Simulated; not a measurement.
# CH4Si (quintet): correlated methods under varied settings, part 2 of 3

Gaussian basis; the settings change from run to run. The steps go on from the part before.

### 5 BCCD(T) on UHF/cc-pVDZ

The input, in.yaml:

```yaml
crystal:
  periodic: [false, false, false]
  atoms:
    - {symbol: Si, position_ang: [0.000000, 0.015493, 0.520743]}
    - {symbol: C, position_ang: [0.000000, -0.067882, -1.284914]}
    - {symbol: H, position_ang: [0.000009, 1.432439, 0.982077]}
    - {symbol: H, position_ang: [1.207154, -0.663745, 1.063509]}
    - {symbol: H, position_ang: [-1.207163, -0.663730, 1.063509]}
    - {symbol: H, position_ang: [0.000002, 0.272219, -2.308057]}
basis:
  gaussian: {orbitals: cc-pVDZ}
magnetization: {spin_polarized: true, initial_magnetization: 4}
correlation: {method: bccd_t, electrons: outside_noble_gas}
scf: {omitted_lower_state_checks: [cluster_reference]}
```

On the command line:

```
$ dft run in.yaml --threads 1 --pin off --events-out ev --progress --plain --max-ram 2393MiB
```

Output:

```text
Functional definition: HF
  name "HF"
  cite "Fock, Z. Phys. 61, 126 (1930) doi:10.1007/BF01340294"
  parent pbe
  exchange = exact_x
  correlation = 0
these checks for a lower state are left out or cut short: cluster_reference
488 factors; integrals over basis functions are off by at most 9.7e-4 eV
mean field evaluation 1: about -8941.5481 eV, gradient 1.2e1 eV
mean field evaluation 2: about -8941.5519 eV, gradient 1.2e1 eV
mean field evaluation 4: about -8943.4146 eV, gradient 2.7e0 eV
mean field evaluation 8: about -8944.0133 eV, gradient 1.2e0 eV
mean field evaluation 16: about -8944.3854 eV, gradient 4.0e-5 eV
mean field evaluation 32: about -8944.0035 eV, gradient 3.7e0 eV
mean field evaluation 64: about -8944.3975 eV, gradient 1.8e-6 eV
mean field evaluation 96: about -8943.5643 eV, gradient 4.1e0 eV
mean field evaluation 128: about -8944.3967 eV, gradient 1.7e-1 eV
mean field evaluation 160: about -8944.3663 eV, gradient 3.9e-1 eV
a density is far from that of the atoms, so the factors are made again for it
518 factors; integrals over basis functions are off by at most 8.1e-4 eV
mean field evaluation 192: about -8944.3616 eV, gradient 1.1e0 eV
mean field evaluation 224: about -8944.3854 eV, gradient 1.1e-2 eV
mean field evaluation 256: about -8944.2641 eV, gradient 1.0e0 eV
mean field evaluation 288: about -8943.8528 eV, gradient 5.6e-1 eV
mean field evaluation 320: about -8943.8977 eV, gradient 1.2e0 eV
mean field -8944.39756400 eV, -328.7005477466 hartree, gradient 2.4e-6 eV, S^2 6.034605; 17 other end points of the search recorded, 0 dependent functions left out
6 core orbitals not correlated: weight in the atoms' cores, before any rotation towards them, 1.000 or more for the frozen orbitals, at most 0.000 for the correlated occupied ones
reference -8944.39756400 eV, -328.7005477466 hartree; 8, 4 occupied and 38, 42 virtual orbitals, 518 factors
second order -4.86754980 eV of doubles, -0.00000000 eV of singles
cycle   1  -5.66247563 eV  change   -7.9e-1 eV  update   7.3e-2
cycle   2  -5.96229934 eV  change   -3.0e-1 eV  update   3.4e-2
cycle   3  -5.99403556 eV  change   -3.2e-2 eV  update   1.8e-2
cycle   4  -5.99106762 eV  change    3.0e-3 eV  update   1.2e-2
cycle   5  -5.99683937 eV  change   -5.8e-3 eV  update   8.8e-3
cycle   6  -6.00104267 eV  change   -4.2e-3 eV  update   6.8e-3
cycle   7  -6.00537157 eV  change   -4.3e-3 eV  update   5.6e-3
cycle   8  -6.01058440 eV  change   -5.2e-3 eV  update   4.5e-3
cycle   9  -6.01023881 eV  change    3.5e-4 eV  update   3.4e-3
cycle  10  -6.01040835 eV  change   -1.7e-4 eV  update   2.7e-3
cycle  11  -6.01155766 eV  change   -1.1e-3 eV  update   2.3e-3
cycle  12  -6.01330364 eV  change   -1.7e-3 eV  update   2.1e-3
cycle  13  -6.01271614 eV  change    5.9e-4 eV  update   2.0e-3
cycle  14  -6.01216867 eV  change    5.5e-4 eV  update   1.9e-3
cycle  15  -6.01418313 eV  change   -2.0e-3 eV  update   1.8e-3
cycle  16  -6.01561862 eV  change   -1.4e-3 eV  update   1.8e-3
cycle  17  -6.01488294 eV  change    7.4e-4 eV  update   1.7e-3
cycle  18  -6.01838908 eV  change   -3.5e-3 eV  update   1.6e-3
cycle  19  -6.01840123 eV  change   -1.2e-5 eV  update   1.6e-3
cycle  20  -6.02932676 eV  change   -1.1e-2 eV  update   1.6e-3
cycle  21  -6.02905944 eV  change    2.7e-4 eV  update   2.2e-3
cycle  22  -6.02805903 eV  change    1.0e-3 eV  update   2.1e-3
cycle  23  -6.02806926 eV  change   -1.0e-5 eV  update   1.9e-3
cycle  24  -6.02701726 eV  change    1.1e-3 eV  update   1.9e-3
cycle  25  -6.02162327 eV  change    5.4e-3 eV  update   1.7e-3
cycle  26  -6.01342093 eV  change    8.2e-3 eV  update   1.5e-3
cycle  27  -6.02533721 eV  change   -1.2e-2 eV  update   1.4e-3
cycle  28  -6.01865093 eV  change    6.7e-3 eV  update   1.8e-3
cycle  29  -6.02496106 eV  change   -6.3e-3 eV  update   1.2e-3
cycle  30  -6.02546838 eV  change   -5.1e-4 eV  update   1.4e-3
cycle  31  -6.02568816 eV  change   -2.2e-4 eV  update   1.4e-3
cycle  32  -6.02939345 eV  change   -3.7e-3 eV  update   1.4e-3
cycle  33  -6.02914370 eV  change    2.5e-4 eV  update   1.5e-3
cycle  34  -6.03813272 eV  change   -9.0e-3 eV  update   1.4e-3
cycle  35  -6.02559818 eV  change    1.3e-2 eV  update   2.2e-3
cycle  36  -6.02954692 eV  change   -3.9e-3 eV  update   1.0e-3
cycle  37  -6.06054061 eV  change   -3.1e-2 eV  update   1.2e-3
cycle  38  -6.02950114 eV  change    3.1e-2 eV  update   4.6e-3
cycle  39  -6.00830443 eV  change    2.1e-2 eV  update   8.1e-4
cycle  40  -6.00855977 eV  change   -2.6e-4 eV  update   2.7e-3
cycle  41  -6.00568107 eV  change    2.9e-3 eV  update   2.7e-3
cycle  42  -6.00690822 eV  change   -1.2e-3 eV  update   3.1e-3
cycle  43  -6.01360450 eV  change   -6.7e-3 eV  update   2.8e-3
cycle  44  -6.01164362 eV  change    2.0e-3 eV  update   1.8e-3
cycle  45  -6.01567575 eV  change   -4.0e-3 eV  update   2.0e-3
cycle  46  -6.01424009 eV  change    1.4e-3 eV  update   1.4e-3
cycle  47  -6.02521567 eV  change   -1.1e-2 eV  update   1.6e-3
cycle  48  -6.02470472 eV  change    5.1e-4 eV  update   8.8e-4
cycle  49  -6.02544300 eV  change   -7.4e-4 eV  update   8.9e-4
cycle  50  -6.02518723 eV  change    2.6e-4 eV  update   7.9e-4
cycle   1  -6.03094481 eV  update   2.0e-3
cycle   2  -6.02889153 eV  change    2.1e-3 eV  update   9.3e-4
cycle   3  -6.02831923 eV  change    5.7e-4 eV  update   8.2e-4
cycle   4  -6.02823846 eV  change    8.1e-5 eV  update   7.8e-4
cycle   5  -6.02838707 eV  change   -1.5e-4 eV  update   7.8e-4
cycle   6  -6.02855560 eV  change   -1.7e-4 eV  update   7.6e-4
cycle   7  -6.02866418 eV  change   -1.1e-4 eV  update   7.5e-4
cycle   8  -6.02891525 eV  change   -2.5e-4 eV  update   7.5e-4
cycle   9  -6.02916286 eV  change   -2.5e-4 eV  update   7.4e-4
cycle  10  -6.02913808 eV  change    2.5e-5 eV  update   7.4e-4
cycle  11  -6.03047417 eV  change   -1.3e-3 eV  update   7.2e-4
cycle  12  -6.02996768 eV  change    5.1e-4 eV  update   7.6e-4
cycle  13  -6.03437003 eV  change   -4.4e-3 eV  update   7.6e-4
cycle  14  -6.03561245 eV  change   -1.2e-3 eV  update   1.1e-3
cycle  15  -6.04793918 eV  change   -1.2e-2 eV  update   1.3e-3
cycle  16  -6.03848442 eV  change    9.5e-3 eV  update   2.9e-3
cycle  17  -6.04420300 eV  change   -5.7e-3 eV  update   1.3e-3
cycle  18  -6.04138476 eV  change    2.8e-3 eV  update   2.3e-3
cycle  19  -6.04338124 eV  change   -2.0e-3 eV  update   1.9e-3
cycle  20  -6.03675341 eV  change    6.6e-3 eV  update   2.1e-3
cycle  21  -6.03545374 eV  change    1.3e-3 eV  update   9.6e-4
cycle  22  -6.02708906 eV  change    8.4e-3 eV  update   7.4e-4
cycle  23  -6.01755708 eV  change    9.5e-3 eV  update   8.9e-4
cycle  24  -6.03850372 eV  change   -2.1e-2 eV  update   2.6e-3
cycle  25  -6.04205459 eV  change   -3.6e-3 eV  update   1.8e-3
cycle  26  -6.02962427 eV  change    1.2e-2 eV  update   2.5e-3
cycle  27  -6.02984943 eV  change   -2.3e-4 eV  update   6.7e-4
cycle  28  -6.02914298 eV  change    7.1e-4 eV  update   6.3e-4
cycle  29  -6.02758312 eV  change    1.6e-3 eV  update   7.5e-4
cycle  30  -6.02777213 eV  change   -1.9e-4 eV  update   1.1e-3
cycle  31  -6.03104689 eV  change   -3.3e-3 eV  update   1.1e-3
cycle  32  -6.02942072 eV  change    1.6e-3 eV  update   5.1e-4
cycle  33  -6.03343459 eV  change   -4.0e-3 eV  update   7.1e-4
cycle  34  -6.03165952 eV  change    1.8e-3 eV  update   8.4e-4
cycle  35  -6.05929004 eV  change   -2.8e-2 eV  update   5.1e-4
cycle  36  -6.02587130 eV  change    3.3e-2 eV  update   6.0e-3
cycle  37  -6.02353038 eV  change    2.3e-3 eV  update   2.1e-3
cycle  38  -6.02417569 eV  change   -6.5e-4 eV  update   2.8e-3
cycle  39  -6.02327265 eV  change    9.0e-4 eV  update   2.5e-3
cycle  40  -6.02227400 eV  change    1.0e-3 eV  update   2.6e-3
cycle  41  -6.02368002 eV  change   -1.4e-3 eV  update   2.9e-3
cycle  42  -6.02355869 eV  change    1.2e-4 eV  update   2.3e-3
cycle  43  -6.02332314 eV  change    2.4e-4 eV  update   2.5e-3
cycle  44  -6.02323206 eV  change    9.1e-5 eV  update   2.5e-3
cycle  45  -6.15622874 eV  change   -1.3e-1 eV  update   2.5e-3
cycle  46  -6.03411319 eV  change    1.2e-1 eV  update   6.5e-2
cycle  47  -6.03351559 eV  change    6.0e-4 eV  update   6.3e-4
cycle  48  -6.05750828 eV  change   -2.4e-2 eV  update   6.0e-4
cycle  49  -6.03549180 eV  change    2.2e-2 eV  update   4.8e-3
cycle  50  -6.05414151 eV  change   -1.9e-2 eV  update   6.2e-4
cycle  51  -6.04992977 eV  change    4.2e-3 eV  update   4.4e-3
cycle  52  -6.04935669 eV  change    5.7e-4 eV  update   3.5e-3
cycle  53  -6.05115287 eV  change   -1.8e-3 eV  update   3.4e-3
cycle  54  -6.04804711 eV  change    3.1e-3 eV  update   3.8e-3
cycle  55  -6.05538648 eV  change   -7.3e-3 eV  update   3.1e-3
cycle  56  -6.03910481 eV  change    1.6e-2 eV  update   4.8e-3
cycle  57  -6.02798436 eV  change    1.1e-2 eV  update   1.5e-3
cycle  58  -6.02790405 eV  change    8.0e-5 eV  update   1.7e-3
cycle  59  -6.02655688 eV  change    1.3e-3 eV  update   1.8e-3
cycle  60  -6.02812081 eV  change   -1.6e-3 eV  update   2.2e-3
cycle  61  -6.03250705 eV  change   -4.4e-3 eV  update   1.7e-3
cycle  62  -6.03266710 eV  change   -1.6e-4 eV  update   5.6e-4
cycle  63  -6.03959158 eV  change   -6.9e-3 eV  update   5.3e-4
cycle  64  -6.04435215 eV  change   -4.8e-3 eV  update   2.3e-3
cycle  65  -6.02859344 eV  change    1.6e-2 eV  update   4.2e-3
cycle  66  -6.02477168 eV  change    3.8e-3 eV  update   2.5e-3
cycle  67  -6.03000908 eV  change   -5.2e-3 eV  update   3.5e-3
cycle  68  -6.03084236 eV  change   -8.3e-4 eV  update   1.9e-3
cycle  69  -6.03815397 eV  change   -7.3e-3 eV  update   1.1e-3
cycle  70  -6.03706753 eV  change    1.1e-3 eV  update   1.7e-3
cycle  71  -6.02162065 eV  change    1.5e-2 eV  update   1.3e-3
cycle  72  -6.02168125 eV  change   -6.1e-5 eV  update   3.8e-3
cycle  73  -6.02402555 eV  change   -2.3e-3 eV  update   3.8e-3
cycle  74  -6.02515235 eV  change   -1.1e-3 eV  update   3.2e-3
cycle  75  -6.02597832 eV  change   -8.3e-4 eV  update   2.9e-3
cycle  76  -6.03831708 eV  change   -1.2e-2 eV  update   3.0e-3
cycle  77  -6.03057814 eV  change    7.7e-3 eV  update   1.3e-3
cycle  78  -6.03193254 eV  change   -1.4e-3 eV  update   1.4e-3
cycle  79  -6.03900490 eV  change   -7.1e-3 eV  update   1.0e-3
cycle  80  -6.02164531 eV  change    1.7e-2 eV  update   1.4e-3
cycle  81  -6.02429699 eV  change   -2.7e-3 eV  update   3.7e-3
cycle  82  -6.03164033 eV  change   -7.3e-3 eV  update   3.0e-3
cycle  83  -6.03393353 eV  change   -2.3e-3 eV  update   8.4e-4
cycle  84  -6.04241700 eV  change   -8.5e-3 eV  update   4.7e-4
cycle  85  -6.05916059 eV  change   -1.7e-2 eV  update   2.7e-3
cycle  86  -6.03034131 eV  change    2.9e-2 eV  update   7.1e-3
cycle  87  -6.03361211 eV  change   -3.3e-3 eV  update   1.2e-3
cycle  88  -6.03276928 eV  change    8.4e-4 eV  update   5.6e-4
cycle  89  -6.03282878 eV  change   -6.0e-5 eV  update   5.0e-4
cycle  90  -6.03276199 eV  change    6.7e-5 eV  update   4.9e-4
cycle  91  -6.03272709 eV  change    3.5e-5 eV  update   5.0e-4
cycle  92  -6.03277097 eV  change   -4.4e-5 eV  update   5.9e-4
cycle  93  -6.03302739 eV  change   -2.6e-4 eV  update   5.6e-4
cycle  94  -6.04328617 eV  change   -1.0e-2 eV  update   5.2e-4
cycle  95  -6.12275674 eV  change   -7.9e-2 eV  update   4.6e-3
cycle  96  -6.13048411 eV  change   -7.7e-3 eV  update   3.9e-2
cycle  97  -6.03451824 eV  change    9.6e-2 eV  update   4.3e-2
cycle  98  -6.03501601 eV  change   -5.0e-4 eV  update   6.3e-4
cycle  99  -6.03385212 eV  change    1.2e-3 eV  update   8.1e-4
cycle 100  -6.03375602 eV  change    9.6e-5 eV  update   5.3e-4
cycle 101  -6.03378305 eV  change   -2.7e-5 eV  update   5.3e-4
cycle 102  -6.03581471 eV  change   -2.0e-3 eV  update   5.0e-4
cycle 103  -6.04150046 eV  change   -5.7e-3 eV  update   8.7e-4
cycle 104  -6.03484455 eV  change    6.7e-3 eV  update   4.2e-3
cycle 105  -6.09094560 eV  change   -5.6e-2 eV  update   5.6e-4
cycle 106  -6.09091253 eV  change    3.3e-5 eV  update   2.8e-2
cycle 107  -6.04574033 eV  change    4.5e-2 eV  update   2.9e-2
cycle 108  -6.04451878 eV  change    1.2e-3 eV  update   5.7e-3
cycle 109  -6.04616641 eV  change   -1.6e-3 eV  update   5.1e-3
cycle 110  -6.04626893 eV  change   -1.0e-4 eV  update   5.9e-3
cycle 111  -6.03734657 eV  change    8.9e-3 eV  update   6.1e-3
cycle 112  -6.04076345 eV  change   -3.4e-3 eV  update   1.4e-3
cycle 113  -6.04390774 eV  change   -3.1e-3 eV  update   3.4e-3
cycle 114  -6.04648417 eV  change   -2.6e-3 eV  update   4.8e-3
cycle 115  -6.04955667 eV  change   -3.1e-3 eV  update   5.9e-3
cycle 116  -6.05481209 eV  change   -5.3e-3 eV  update   7.2e-3
cycle 117  -6.05266586 eV  change    2.1e-3 eV  update   1.1e-2
cycle 118  -6.05605974 eV  change   -3.4e-3 eV  update   9.0e-3
cycle 119  -6.05906321 eV  change   -3.0e-3 eV  update   1.1e-2
cycle 120  -6.05865678 eV  change    4.1e-4 eV  update   1.3e-2
cycle 121  -6.05974783 eV  change   -1.1e-3 eV  update   1.3e-2
cycle 122  -6.04424577 eV  change    1.6e-2 eV  update   1.4e-2
cycle 123  -6.04452527 eV  change   -2.8e-4 eV  update   2.9e-3
cycle 124  -6.04949439 eV  change   -5.0e-3 eV  update   5.3e-3
cycle 125  -6.04629431 eV  change    3.2e-3 eV  update   9.4e-3
cycle 126  -6.04399704 eV  change    2.3e-3 eV  update   8.7e-3
cycle 127  -6.06082755 eV  change   -1.7e-2 eV  update   6.4e-3
cycle 128  -6.06409785 eV  change   -3.3e-3 eV  update   2.9e-2
cycle 129  -6.05972567 eV  change    4.4e-3 eV  update   3.0e-2
cycle 130  -6.04565588 eV  change    1.4e-2 eV  update   2.2e-2
cycle 131  -6.04570852 eV  change   -5.3e-5 eV  update   6.5e-3
cycle 132  -6.04573062 eV  change   -2.2e-5 eV  update   6.4e-3
cycle 133  -6.03922206 eV  change    6.5e-3 eV  update   2.4e-3
cycle 134  -6.04301560 eV  change   -3.8e-3 eV  update   2.9e-3
cycle 135  -6.03977856 eV  change    3.2e-3 eV  update   2.6e-3
cycle 136  -6.08430882 eV  change   -4.5e-2 eV  update   2.5e-3
cycle 137  -6.04132051 eV  change    4.3e-2 eV  update   4.9e-2
cycle 138  -6.04090415 eV  change    4.2e-4 eV  update   3.0e-3
cycle 139  -6.04111691 eV  change   -2.1e-4 eV  update   3.1e-3
cycle 140  -6.04091460 eV  change    2.0e-4 eV  update   3.2e-3
cycle 141  -6.03902722 eV  change    1.9e-3 eV  update   2.9e-3
cycle 142  -6.03840191 eV  change    6.3e-4 eV  update   1.7e-3
cycle 143  -6.03828012 eV  change    1.2e-4 eV  update   1.5e-3
cycle 144  -6.03807895 eV  change    2.0e-4 eV  update   1.5e-3
cycle 145  -6.03807679 eV  change    2.2e-6 eV  update   1.5e-3
cycle 146  -6.04489380 eV  change   -6.8e-3 eV  update   1.5e-3
cycle 147  -6.03926607 eV  change    5.6e-3 eV  update   8.5e-3
cycle 148  -6.03920206 eV  change    6.4e-5 eV  update   4.3e-3
cycle 149  -6.03655270 eV  change    2.6e-3 eV  update   4.2e-3
cycle 150  -6.04776796 eV  change   -1.1e-2 eV  update   2.2e-3
cycle 151  -6.05045889 eV  change   -2.7e-3 eV  update   1.3e-2
cycle 152  -6.03792083 eV  change    1.3e-2 eV  update   1.6e-2
cycle 153  -6.03609719 eV  change    1.8e-3 eV  update   6.0e-3
cycle 154  -6.03561080 eV  change    4.9e-4 eV  update   1.8e-3
cycle 155  -6.03706232 eV  change   -1.5e-3 eV  update   1.0e-3
cycle 156  -6.03575313 eV  change    1.3e-3 eV  update   7.1e-4
cycle 157  -6.03546937 eV  change    2.8e-4 eV  update   1.5e-3
cycle 158  -6.03656399 eV  change   -1.1e-3 eV  update   7.5e-4
cycle 159  -6.03473068 eV  change    1.8e-3 eV  update   9.3e-4
cycle 160  -6.03347704 eV  change    1.3e-3 eV  update   1.7e-3
cycle 161  -6.03339021 eV  change    8.7e-5 eV  update   6.3e-4
cycle 162  -6.03521786 eV  change   -1.8e-3 eV  update   1.4e-3
cycle 163  -6.03623015 eV  change   -1.0e-3 eV  update   4.9e-3
cycle 164  -6.03362099 eV  change    2.6e-3 eV  update   1.1e-3
cycle 165  -6.03439521 eV  change   -7.7e-4 eV  update   7.8e-4
cycle 166  -6.03399190 eV  change    4.0e-4 eV  update   1.6e-3
cycle 167  -6.03405879 eV  change   -6.7e-5 eV  update   7.6e-4
cycle 168  -6.03496360 eV  change   -9.0e-4 eV  update   9.7e-4
cycle 169  -6.03300109 eV  change    2.0e-3 eV  update   1.2e-3
cycle 170  -6.03277587 eV  change    2.3e-4 eV  update   8.0e-4
cycle 171  -6.03257646 eV  change    2.0e-4 eV  update   4.3e-4
cycle 172  -6.04882020 eV  change   -1.6e-2 eV  update   6.5e-4
cycle 173  -6.03582799 eV  change    1.3e-2 eV  update   1.7e-2
cycle 174  -6.03576616 eV  change    6.2e-5 eV  update   6.9e-4
cycle 175  -6.03516597 eV  change    6.0e-4 eV  update   6.4e-4
cycle 176  -6.03875780 eV  change   -3.6e-3 eV  update   1.3e-3
cycle 177  -6.03735490 eV  change    1.4e-3 eV  update   2.0e-3
cycle 178  -6.03805848 eV  change   -7.0e-4 eV  update   9.0e-4
cycle 179  -6.03364715 eV  change    4.4e-3 eV  update   2.5e-3
cycle 180  -6.03074915 eV  change    2.9e-3 eV  update   5.2e-3
cycle 181  -6.03136873 eV  change   -6.2e-4 eV  update   2.2e-3
cycle 182  -6.03507018 eV  change   -3.7e-3 eV  update   3.9e-4
cycle 183  -6.03150869 eV  change    3.6e-3 eV  update   4.1e-3
cycle 184  -6.03103149 eV  change    4.8e-4 eV  update   2.3e-3
cycle 185  -6.03119126 eV  change   -1.6e-4 eV  update   2.6e-3
cycle 186  -6.03283241 eV  change   -1.6e-3 eV  update   2.4e-3
cycle 187  -6.03109088 eV  change    1.7e-3 eV  update   7.3e-4
cycle 188  -6.03015245 eV  change    9.4e-4 eV  update   3.5e-3
cycle 189  -6.03163419 eV  change   -1.5e-3 eV  update   3.9e-3
cycle 190  -6.03138584 eV  change    2.5e-4 eV  update   3.0e-3
cycle 191  -6.03125399 eV  change    1.3e-4 eV  update   2.8e-3
cycle 192  -6.03071544 eV  change    5.4e-4 eV  update   4.1e-3
cycle 193  -6.03083375 eV  change   -1.2e-4 eV  update   3.3e-4
cycle 194  -6.03060593 eV  change    2.3e-4 eV  update   3.9e-4
cycle 195  -6.03061813 eV  change   -1.2e-5 eV  update   4.5e-4
cycle 196  -6.03054323 eV  change    7.5e-5 eV  update   7.2e-4
cycle 197  -6.02958857 eV  change    9.5e-4 eV  update   8.4e-4
cycle 198  -6.02976985 eV  change   -1.8e-4 eV  update   2.0e-3
cycle 199  -6.02398830 eV  change    5.8e-3 eV  update   2.8e-4
cycle 200  -6.02432283 eV  change   -3.3e-4 eV  update   3.4e-3
cycle 201  -6.02380557 eV  change    5.2e-4 eV  update   3.1e-3
cycle 202  -6.02324488 eV  change    5.6e-4 eV  update   3.7e-3
cycle 203  -6.02263206 eV  change    6.1e-4 eV  update   4.0e-3
cycle 204  -6.02313917 eV  change   -5.1e-4 eV  update   3.6e-3
cycle 205  -6.02489101 eV  change   -1.8e-3 eV  update   3.2e-3
cycle 206  -6.02553033 eV  change   -6.4e-4 eV  update   1.7e-3
cycle 207  -6.02702859 eV  change   -1.5e-3 eV  update   1.3e-3
cycle 208  -6.02890142 eV  change   -1.9e-3 eV  update   8.8e-4
cycle 209  -6.03065888 eV  change   -1.8e-3 eV  update   3.0e-4
cycle 210  -6.03087430 eV  change   -2.2e-4 eV  update   3.6e-4
cycle 211  -6.02672297 eV  change    4.2e-3 eV  update   5.1e-4
cycle 212  -6.02644495 eV  change    2.8e-4 eV  update   7.4e-4
cycle 213  -6.02655827 eV  change   -1.1e-4 eV  update   8.3e-4
cycle 214  -6.02488974 eV  change    1.7e-3 eV  update   7.9e-4
cycle 215  -6.02677953 eV  change   -1.9e-3 eV  update   1.2e-3
cycle 216  -6.02687469 eV  change   -9.5e-5 eV  update   7.1e-4
cycle 217  -6.02745312 eV  change   -5.8e-4 eV  update   6.8e-4
cycle 218  -6.02882400 eV  change   -1.4e-3 eV  update   4.7e-4
cycle 219  -6.02978462 eV  change   -9.6e-4 eV  update   1.7e-4
cycle 220  -6.02881094 eV  change    9.7e-4 eV  update   3.2e-4
cycle 221  -6.02874675 eV  change    6.4e-5 eV  update   1.5e-4
cycle 222  -6.02845795 eV  change    2.9e-4 eV  update   1.4e-4
cycle 223  -6.02860745 eV  change   -1.5e-4 eV  update   1.5e-4
cycle 224  -6.02683534 eV  change    1.8e-3 eV  update   1.3e-4
cycle 225  -6.02812234 eV  change   -1.3e-3 eV  update   3.6e-4
cycle 226  -6.02600164 eV  change    2.1e-3 eV  update   1.1e-4
cycle 227  -6.02678749 eV  change   -7.9e-4 eV  update   4.5e-4
cycle 228  -6.02858185 eV  change   -1.8e-3 eV  update   2.5e-4
cycle 229  -6.02655955 eV  change    2.0e-3 eV  update   2.2e-4
cycle 230  -6.02743855 eV  change   -8.8e-4 eV  update   2.2e-4
cycle 231  -6.02673822 eV  change    7.0e-4 eV  update   6.1e-5
cycle 232  -6.02713835 eV  change   -4.0e-4 eV  update   1.9e-4
cycle 233  -6.02703394 eV  change    1.0e-4 eV  update   1.0e-4
cycle 234  -6.02739924 eV  change   -3.7e-4 eV  update   1.1e-4
cycle 235  -6.02805275 eV  change   -6.5e-4 eV  update   3.3e-5
cycle 236  -6.02746312 eV  change    5.9e-4 eV  update   1.0e-4
cycle 237  -6.02756257 eV  change   -9.9e-5 eV  update   1.7e-5
cycle 238  -6.02752556 eV  change    3.7e-5 eV  update   1.0e-5
cycle 239  -6.02753563 eV  change   -1.0e-5 eV  update   8.2e-6
cycle 240  -6.02754327 eV  change   -7.6e-6 eV  update   7.7e-6
cycle 241  -6.02754213 eV  change    1.1e-6 eV  update   8.0e-6
cycle 242  -6.02754494 eV  change   -2.8e-6 eV  update   7.8e-6
cycle 243  -6.02754549 eV  change   -5.5e-7 eV  update   7.9e-6
cycle 244  -6.02754529 eV  change    2.0e-7 eV  update   7.9e-6
cycle 245  -6.02754520 eV  change    8.7e-8 eV  update   7.9e-6
cycle 246  -6.02754502 eV  change    1.8e-7 eV  update   7.8e-6
cycle 247  -6.02754424 eV  change    7.8e-7 eV  update   7.8e-6
cycle 248  -6.02754414 eV  change    9.9e-8 eV  update   7.8e-6
cycle 249  -6.02754229 eV  change    1.9e-6 eV  update   7.8e-6
cycle 250  -6.02754425 eV  change   -2.0e-6 eV  update   7.9e-6
cycle 251  -6.02754702 eV  change   -2.8e-6 eV  update   7.8e-6
cycle 252  -6.02754890 eV  change   -1.9e-6 eV  update   7.8e-6
cycle 253  -6.02754783 eV  change    1.1e-6 eV  update   7.8e-6
cycle 254  -6.02755157 eV  change   -3.7e-6 eV  update   7.8e-6
cycle 255  -6.02755422 eV  change   -2.6e-6 eV  update   7.4e-6
cycle 256  -6.02755814 eV  change   -3.9e-6 eV  update   6.9e-6
cycle 257  -6.02756191 eV  change   -3.8e-6 eV  update   6.7e-6
cycle 258  -6.02756231 eV  change   -4.0e-7 eV  update   6.3e-6
cycle 259  -6.02756903 eV  change   -6.7e-6 eV  update   5.5e-6
cycle 260  -6.02757663 eV  change   -7.6e-6 eV  update   5.2e-6
cycle 261  -6.02757594 eV  change    6.8e-7 eV  update   4.7e-6
cycle 262  -6.02757446 eV  change    1.5e-6 eV  update   4.3e-6
perturbative correction -0.19083617 eV, -0.0070130999 hartree
WARN: the results are in doubt because among natural orbitals the method converges to other amplitudes
Total energy: -8950.61597463 eV, -328.9290701221 hartree
In doubt: among natural orbitals the method converges to other amplitudes
Checks for a lower state left out: cluster_reference
```

Run time: 40 s. Hardware: 1 thread of Arm Neoverse V1, shared host.

From the report: ⟨S²⟩ of the determinant 6.035 (pure quintet: 6.00); correlation -6.2184 eV; largest double amplitude 0.03. The program marks this result as in doubt; its last lines say why.

(Part 2 of 3 ends here.)
